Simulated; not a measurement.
**Ladder of methods for the work function of the (100) face of fcc Rh**

Reference value: 5.3 ± 0.1 eV (measured, temperature not stated, our sources range from 5.11 to 5.30; as tabulated in Patra et al. (2017), arXiv:1702.08515).

| level (code) | value (eV) | difference (eV) |
|---|---|---|
| PBE | 5.07 | -0.23 |
| PBEsol | 5.21 | -0.090 |
| r²SCAN | 5.09 | -0.21 |

Any of these levels can be the nearest once the reference is moved by up to 0.19 eV (a margin picked here for doubts on the reference and the settings, and for temperature and zero-point motion) and values within 0.033 eV count as equal.

Computed faces are unreconstructed. Each level is taken at its own relaxed cell. The program's density-functional and Hartree–Fock values are scalar-relativistic unless marked +SOC, with PAW data made under PBE.

Differences are worked out from the printed values.

The program is a code for electronic structure.
